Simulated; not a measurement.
Problem. PtSe₂ (CdI2 type, P-3m1) is relaxed with the unnamed program at the r²SCAN level (PAW). What lattice parameters of the conventional cell result?

Solution. a = 3.717 Å, c = 5.829 Å.

Problem. Give the free coordinates with the occupied sites.

Solution. In one choice of origin and axes:

| atom | site | symmetry | x | y | z |
|---|---|---|---|---|---|
| Pt | 1a | -3m. | 0.0000 | 0.0000 | 0.0000 |
| Se | 2d | 3m. | 0.3333 | 0.6667 | 0.2250 |

Problem. Is it a metal or does it have a gap at this level?

Solution. A gap of 0.55 eV, indirect.

Measured, for comparison: gap (eV) 0.00 [semimetal, ARPES; temperature not stated; as given in Two-dimensional noble-metal chalcogenides and phosphochalcogenides, Angew. Chem. Int. Ed. (2020), anie201914886, PMC7463173] against 0.55 (no spin–orbit coupling); a (Å) 3.727 [temperature not stated; as given in Torbjörn Björkman, The Journal of Chemical Physics (2014), arXiv:1406.2436] against 3.717; c (Å) 5.074 [temperature not stated; as given in Torbjörn Björkman, The Journal of Chemical Physics (2014), arXiv:1406.2436] against 5.829. The calculation is for a static lattice.

The r²SCAN relaxation kept the symmetry of its start. No spin polarisation was allowed. A crystal of weakly bound layers computed without a dispersion correction: the cell and the soft elastic constants depend strongly on that. Scalar-relativistic: spin–orbit coupling is off unless named, which matters more the heavier the elements.

Potentials: the later of the program's two PAW sets.
